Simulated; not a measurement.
# The cluster TeSe2: single points with varied inputs

How do the results and run time of the cluster TeSe2 respond when the settings are drawn wide?

The runs use an electronic-structure code, Gaussian basis; the settings change from run to run.

2 further runs of the same task are left out: 1 that didn't finish, 1 set aside as unsound or not needed.

## Step 1: The relaxed structure

The structure was relaxed beforehand with B3LYP-D4 in a triple-zeta def2 set. Te takes a core potential in def2 sets; no spin-orbit term is included.

3 atoms, charge 0, spin multiplicity 1.

Atoms are counted from 1 here; the program's logs count them from 0.

Bond lengths: Se1–Se2 2.391 Å, Se1–Te3 2.563 Å, Se2–Te3 2.563 Å. Angles: Se2–Se1–Te3 62.2°, Se1–Se2–Te3 62.2°, Se1–Te3–Se2 55.6°.

## Step 2: PBE-QIDH/def2-SVPD

Contents of in.yaml:

```yaml
crystal:
  periodic: [false, false, false]
  atoms:
    - {symbol: Se, position_ang: [-0.177581, 1.314800, -0.490069]}
    - {symbol: Se, position_ang: [-1.184997, -0.668779, 0.385897]}
    - {symbol: Te, position_ang: [1.362578, -0.646021, 0.104172]}
basis:
  gaussian: {orbitals: def2-SVPD}
hamiltonian: {xc: {name: PBE-QIDH}}
output: {forces: true}
```

Run with:

```sh
$ dft run in.yaml --threads 4 --pin off --events-out ev --progress --plain --max-ram 3916MiB
```

The log of the run:

```text
Functional definition: PBE-QIDH
  name "PBE-QIDH"
  cite "Brémond, Sancho-García, Pérez-Jiménez & Adamo, J. Chem. Phys. 141, 031101 (2014) doi:10.1063/1.4890314"
  cite "Perdew, Burke & Ernzerhof, Phys. Rev. Lett. 77, 3865 (1996) doi:10.1103/PhysRevLett.77.3865"
  parameter a = 3^(-1/3)
  parameter c = 1/3
  exchange = (1 - a)*pbe_x + a*exact_x
  correlation = (1 - c)*pbe_c + c*(mp2_os + mp2_ss)
1226 factors; integrals over basis functions are off by at most 6.8e-4 eV
mean field evaluation 1: about -137929.7257 eV, gradient 7.8e0 eV
mean field evaluation 2: about -137929.7795 eV, gradient 7.9e0 eV
mean field evaluation 4: about -137930.0568 eV, gradient 1.5e0 eV
mean field evaluation 8: about -137930.0682 eV, gradient 2.8e-2 eV
mean field evaluation 16: about -137930.0682 eV, gradient 1.6e-5 eV
mean field -137930.06817884 eV, -5068.8365132142 hartree, gradient 1.2e-6 eV, S^2 0.000000; 0 other end points of the search recorded, 0 dependent functions left out
22 core orbitals not correlated: weight in the atoms' cores, before any rotation towards them, 1.000 or more for the frozen orbitals, at most 0.000 for the correlated occupied ones
reference -137930.06819878 eV, -5068.8365139470 hartree; 24, 24 occupied and 71, 71 virtual orbitals, 1226 factors
second order -18.30308281 eV of doubles, -0.00000000 eV of singles
the calculation of the forces begins
Total energy: -137936.16922638 eV, -5069.0607225760 hartree
Atom 0 at    -0.177581     1.314800    -0.490069 Å, force    -0.020459    -0.342775     0.134915 eV/Å
Atom 1 at    -1.184997    -0.668779     0.385897 Å, force     0.268089     0.225369    -0.115983 eV/Å
Atom 2 at     1.362578    -0.646021     0.104172 Å, force    -0.247630     0.117406    -0.018932 eV/Å
Dipole moment:     0.182398    -0.086478     0.013945 e Å
```

It took 6 s on 4 threads of Arm Neoverse V1, shared host.

Largest force 0.369 eV/Å, dipole 0.97 D.

## Step 3: BLYP/x2c-TZVPPall

This run has atoms shaken by 0.08 Å, D3(BJ) with three-body dispersion.

Contents of in.yaml:

```yaml
crystal:
  periodic: [false, false, false]
  atoms:
    - {symbol: Se, position_ang: [-0.016962, 1.341242, -0.507097]}
    - {symbol: Se, position_ang: [-1.142525, -0.676500, 0.417089]}
    - {symbol: Te, position_ang: [1.363373, -0.516201, 0.022760]}
basis:
  gaussian: {orbitals: x2c-TZVPPall}
hamiltonian: {xc: {name: BLYP}, dispersion: d3bjatm}
output: {forces: true}
```

Launched as before.

The log of the run:

```text
Functional definition: BLYP
  name "BLYP"
  cite "Becke, Phys. Rev. A 38, 3098 (1988) doi:10.1103/PhysRevA.38.3098"
  cite "Lee, Yang & Parr, Phys. Rev. B 37, 785 (1988) doi:10.1103/PhysRevB.37.785"
  parameter beta = 0.0042
  parameter a = 0.04918
  parameter b = 0.132
  parameter c = 0.2533
  parameter d = 0.349
  exchange = b88_x(beta = beta)
  correlation = lyp_c(a = a, b = b, c = c, d = d)
1259 factors; their error is unknown
mean field evaluation 1: about -317123.6748 eV, gradient 1.9e1 eV
mean field evaluation 2: about -317122.8135 eV, gradient 2.2e1 eV
mean field evaluation 4: about -317124.2115 eV, gradient 2.9e0 eV
mean field evaluation 8: about -317124.1961 eV, gradient 1.6e-1 eV
mean field evaluation 16: about -317124.1962 eV, gradient 3.1e-5 eV
mean field evaluation 32: about -317120.4853 eV, gradient 4.5e-2 eV
mean field -317124.19617412 eV, -11654.0992548985 hartree, gradient 3.1e-5 eV, S^2 0.000000; 4 other end points of the search recorded, 0 dependent functions left out
the calculation of the forces begins
reference -317124.19644536 eV, -11654.0992648663 hartree; 60, 60 occupied and 96, 96 virtual orbitals, 1259 factors
Total energy: -317124.52491050 eV, -11654.1113357374 hartree
Relativity: scalar
Atom 0 at    -0.016962     1.341242    -0.507097 Å, force    -2.189497     2.024891    -0.486692 eV/Å
Atom 1 at    -1.142525    -0.676500     0.417089 Å, force    -0.208401     0.494207    -0.162075 eV/Å
Atom 2 at     1.363373    -0.516201     0.022760 Å, force     2.397898    -2.519098     0.648767 eV/Å
Dipole moment:     0.144431    -0.046818    -0.001205 e Å
```

Run time: 4.6 s. Hardware: 4 threads of Arm Neoverse V1, shared host.

Largest force 3.538 eV/Å, dipole 0.73 D.

## Step 4: BLYP/def2-TZVP

Set apart from the defaults: a point charge of -1.00 e beside it, D3(BJ) dispersion.

Contents of in.yaml:

```yaml
crystal:
  periodic: [false, false, false]
  atoms:
    - {symbol: Se, position_ang: [-0.177581, 1.314800, -0.490069]}
    - {symbol: Se, position_ang: [-1.184997, -0.668779, 0.385897]}
    - {symbol: Te, position_ang: [1.362578, -0.646021, 0.104172]}
basis:
  gaussian: {orbitals: def2-TZVP, point_charges: [{charge: -1.00, position_ang: [5.436, -0.892, -0.824]}]}
hamiltonian: {xc: {name: BLYP}, dispersion: d3bj}
scf: {omitted_lower_state_checks: [starts]}
```

The command is unchanged.

The log of the run:

```text
Functional definition: BLYP
  name "BLYP"
  cite "Becke, Phys. Rev. A 38, 3098 (1988) doi:10.1103/PhysRevA.38.3098"
  cite "Lee, Yang & Parr, Phys. Rev. B 37, 785 (1988) doi:10.1103/PhysRevB.37.785"
  parameter beta = 0.0042
  parameter a = 0.04918
  parameter b = 0.132
  parameter c = 0.2533
  parameter d = 0.349
  exchange = b88_x(beta = beta)
  correlation = lyp_c(a = a, b = b, c = c, d = d)
these checks for a lower state are left out or cut short: starts
1160 factors; their error is unknown
mean field evaluation 1: about -137992.8403 eV, gradient 2.6e1 eV
mean field evaluation 2: about -137965.3342 eV, gradient 8.3e1 eV
mean field evaluation 4: about -137994.1255 eV, gradient 1.6e1 eV
mean field evaluation 8: about -137994.8851 eV, gradient 8.6e-2 eV
mean field evaluation 16: about -137994.7045 eV, gradient 4.3e-4 eV
mean field -137994.70447678 eV, -5071.2118533516 hartree, gradient 3.4e-5 eV, S^2 0.000000; 0 other end points of the search recorded, 0 dependent functions left out
reference -137994.70474423 eV, -5071.2118631802 hartree; 46, 46 occupied and 100, 100 virtual orbitals, 1160 factors
Total energy: -137995.03262755 eV, -5071.2239126697 hartree
Checks for a lower state left out: starts
```

Run time: 1.1 s. Hardware: 4 threads of Arm Neoverse V1, shared host.

## Step 5: The runs in one table

| level | charge | multiplicity | geometry | functions | energy (eV) | time |
| --- | --- | --- | --- | --- | --- | --- |
| PBE-QIDH/def2-SVPD | 0 | 1 | relaxed | 117 | -137936.169 | 6 s |
| BLYP/x2c-TZVPPall | 0 | 1 | shaken | 156 | -317124.525 | 4.6 s |
| BLYP/def2-TZVP | 0 | 1 | relaxed, point charge | 146 | -137995.033 | 1.1 s |

## Step 6: Outcome

| quantity | value |
| --- | --- |
| runs | 3 |
| quickest | BLYP/def2-TZVP, 1.1 s |
| slowest | PBE-QIDH/def2-SVPD, 6 s |

**Reading.** The runs differ in state or geometry as well as level, so their energies can't be set against each other. PBE-QIDH/def2-SVPD took 6 times as long as BLYP/def2-TZVP. The jobs differ in tasks and options as well as level. At the B3LYP-D4/def2-TZVP geometry and in the same state, runs without warnings or point charges leave forces up to 0.37 eV/Å (PBE-QIDH/def2-SVPD), against 3.5 eV/Å where the atoms were moved.
